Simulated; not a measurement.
Consider the following.

InAs:
```yaml
crystal:
  lattice:
    - [0.00000, 3.09334, 3.09334]
    - [3.09334, 0.00000, 3.09334]
    - [3.09334, 3.09334, 0.00000]
  atoms:
    - { symbol: In, position: [0.25000, 0.25000, 0.25000] }
    - { symbol: As, position: [0.00000, 0.00000, 0.00000] }
```

This is the PBE-relaxed structure.

Problem. All from PBE (plane waves, PAW), unless another level is named. Estimate the electronic character.

Solution. no gap, with almost no states at the Fermi level (zero-gap or semimetallic).

Problem. And the formation energy from the elements (no fitted shifts)?

Solution. -0.24 eV/atom.

Problem. Give the gap with spin–orbit coupling.

Solution. none (metallic).

Space group F-43m (zinc blende). The cell was relaxed with PBE under the symmetry of its start. The measured gap is 0.44 eV (E0, Γ; static lattice; as given in arXiv:2302.06325), which this level misses. The references are the lowest solids computed at this level, not always the standard phases. Spin–orbit coupling is left out wherever it is not named.

Potentials: the earlier of the program's two PAW sets.
